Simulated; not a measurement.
**NH3 (singlet): trial inputs and their diagnosis at distance N1–H4 = 3.515 Å**

3 inputs are run for NH3 (singlet) as typed; the log has to tell whether the result can be used and what must change.

The runs use an electronic-structure code, Gaussian basis; the settings change from run to run.

15 further runs of the same task are left out: 2 for a known fault of the program, 10 that didn't finish, 3 set aside as unsound or not needed.

## (1) The system

The geometry derives from a PBE0/def2-TZVP stationary point (not a proven minimum). One bond is set to the value named and the two fragments are kept rigid.

4 atoms, charge 0, spin multiplicity 1.

Atoms are counted from 1 here; the program's logs count them from 0.

Bond lengths: N1–H2 1.012 Å, N1–H3 1.012 Å. Angles: H2–N1–H3 107.1°.

## (2) Input 1

Contents of in.yaml:

```yaml
crystal:
  periodic: [false, false, false]
  atoms:
    - {symbol: N, position_ang: [0.067798, 0.119901, -0.121395]}
    - {symbol: H, position_ang: [1.005985, 0.132925, 0.259017]}
    - {symbol: H, position_ang: [-0.415148, 0.928182, 0.250789]}
    - {symbol: H, position_ang: [-1.532989, -2.727289, 1.177149]}
basis:
  gaussian: {orbitals: def2-mTZVP}
magnetization: {spin_polarized: false, initial_magnetization: 4}
correlation: {method: fic_mrcisd_q, electrons: valence, active_space: {window: {electrons: 8, orbitals: 6}}}
accuracy: high
scf: {lower_state_search: light}
```

Started as:

```bash
$ dft run in.yaml --threads 1 --pin off --events-out ev --progress --plain --max-ram 2393MiB
```

What it wrote, shortened:

```text
Functional definition: HF
  name "HF"
  cite "Fock, Z. Phys. 61, 126 (1930) doi:10.1007/BF01340294"
  parent pbe
[...]
484 factors; integrals over basis functions are off by at most 6.8e-9 eV
[...]
mean field -1519.15989515 eV, -55.8280964232 hartree, gradient 1.4e-8 eV, S^2 6.000000; 2 other end points of the search recorded, 0 dependent functions left out
reference -1519.15989515 eV, -55.8280964232 hartree; 7, 3 occupied and 21, 25 virtual orbitals, 484 factors
state -1519.15989515 eV, -55.8280964232 hartree
contracted CI cycle   1: correlation 0.00000000 eV, 0.0000000000 hartree, residual 1.89e1 eV
contracted CI cycle   2: correlation -3.53365576 eV, -0.1298594539 hartree, residual 2.75e0 eV
contracted CI cycle   3: correlation -3.63234556 eV, -0.1334862372 hartree, residual 6.72e-1 eV
contracted CI cycle   4: correlation -3.63838901 eV, -0.1337083300 hartree, residual 1.62e-1 eV
contracted CI cycle   5: correlation -3.63871285 eV, -0.1337202307 hartree, residual 3.95e-2 eV
contracted CI cycle   6: correlation -3.63873290 eV, -0.1337209676 hartree, residual 9.03e-3 eV
contracted CI cycle   7: correlation -3.63873383 eV, -0.1337210019 hartree, residual 2.28e-3 eV
contracted CI cycle   8: correlation -3.63873389 eV, -0.1337210039 hartree, residual 6.90e-4 eV
contracted CI cycle   9: correlation -3.63873389 eV, -0.1337210040 hartree, residual 1.57e-4 eV
contracted CI cycle  10: correlation -3.63873389 eV, -0.1337210040 hartree, residual 3.21e-5 eV
contracted CI cycle  11: correlation -3.63873389 eV, -0.1337210040 hartree, residual 5.48e-6 eV
contracted CI cycle  12: correlation -3.63873389 eV, -0.1337210040 hartree, residual 1.10e-6 eV
state -1519.15989515 eV, -55.8280964232 hartree; corrected -1522.97713694 eV, -55.9683774717 hartree
Total energy: -1522.97713694 eV, -55.9683774717 hartree
```

Wall time 0.57 s (1 thread of Arm Neoverse V2, shared host).

**Diagnosis.** The run converged, which proves nothing about the input. Far too many unpaired electrons are asked for. Its energy belongs to the state of multiplicity 5, not to the singlet that was meant. To mend it, set initial_magnetization to that of the wanted state.

## (3) Input 2

Contents of in.yaml:

```yaml
crystal:
  periodic: [false, false, false]
  atoms:
    - {symbol: N, position_ang: [0.067798, 0.119901, -0.121395]}
    - {symbol: H, position_ang: [1.005985, 0.132925, 0.259017]}
    - {symbol: H, position_ang: [-0.415148, 0.928182, 0.250789]}
    - {symbol: H, position_ang: [-1.532989, -2.727289, 1.177149]}
basis:
  gaussian: {orbitals: 6-31G}
magnetization: {spin_polarized: false}
correlation: {method: fic_mrcisd_q, electrons: outside_noble_gas}
output: {forces: true}
```

Same command.

What it wrote:

```text
Error: this correlation method needs an active space: name one as the reference
```

It took 0.03 s on 1 thread of Arm Neoverse V2, shared host.

Diagnosis: The run was refused. This method needs an active space and has none. Fix: add an active_space block.

## (4) Input 3

Contents of in.yaml:

```yaml
crystal:
  periodic: [false, false, false]
  atoms:
    - {symbol: N, position_ang: [0.067798, 0.119901, -0.121395]}
    - {symbol: H, position_ang: [1.005985, 0.132925, 0.259017]}
    - {symbol: H, position_ang: [-0.415148, 0.928182, 0.250789]}
    - {symbol: H, position_ang: [-1.532989, -2.727289, 1.177149]}
basis:
  gaussian: {orbitals: def2-TZVP}
correlation: {method: sc_nevpt2, electrons: outside_noble_gas, active_space: {window: {electrons: 2, orbitals: 2}, states: [{multiplicity: 1, weights: [1, 1]}], root: 2}}
scf: {lower_state_search: light}
```

Same command.

What it wrote:

```text
Error: the active space averages no state 2, counted from zero
```

Run time: 0.03 s. Hardware: 1 thread of Arm Neoverse V2, shared host.

What is wrong: The run was refused. The root asked for lies beyond the states averaged. Fix: average more states or name a lower root.

## (5) How the runs ended

```tsv
input	level	ended	cause	time
1	MRCISD+Q(8,6)/def2-mTZVP	converged	far too many unpaired electrons are asked for	0.57 s
2	'fic_mrcisd_q'/6-31G	refused	this method needs an active space and has none	0.03 s
3	NEVPT2(2,2)/def2-TZVP	refused	the root asked for lies beyond the states averaged	0.03 s
```

1 converged, 2 refused. The input that converges on a wrong geometry or spin is the dangerous one: no error points at it, so geometry and ⟨S²⟩ have to be checked.
